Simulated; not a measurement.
With LDA in a plane-wave PAW code, Sn in the diamond structure (Fd-3m) relaxes to a = 6.474 Å. Sn has 4 nearest neighbours from 2.80 Å (tetrahedral).

Electronic character: metallic (no gap).

The bulk modulus is 44.6 GPa. The relaxed-ion elastic constants in GPa are C11 = 66.3, C12 = 34.0, C44 = 28.5. The elastic constants imply a Debye temperature near 203 K. The phonon dispersion is stable (no imaginary branch). The highest mode at Γ lies at 185 cm⁻¹.

Measured, for comparison: gap (eV) 0.00 [temperature not stated; as given in arXiv:1807.05623] against 0.00 (no spin–orbit coupling); a (Å) 6.477 [static lattice; 0 K; as given in Daniel Mejia-Rodriguez, S. B. Trickey, Physical review. B. (2018), arXiv:1807.09216] against 6.474; B₀ (GPa) 42.8 [static lattice; 0 K; as given in Daniel Mejia-Rodriguez, S. B. Trickey, Physical review. B. (2018), arXiv:1807.09216] against 44.6. The calculation is for a static lattice.

This is a known low-temperature phase of the composition, computed here at zero pressure and temperature. The cell was relaxed with LDA under the symmetry of its start. As this level gives no gap, shear constants depend on the k-mesh and smearing (Fermi–Dirac, 0.1 eV here). As this level gives no gap, phonon frequencies hold no LO–TO term and depend on the k-mesh and smearing (Fermi–Dirac, 0.1 eV here). Scalar-relativistic: spin–orbit coupling is off unless named, which matters more the heavier the elements.

Potentials: the earlier of the program's two PAW sets. The files were generated under PBE; for other functionals the program regenerates the frozen cores, and for LDA and PBEsol the local potential too.
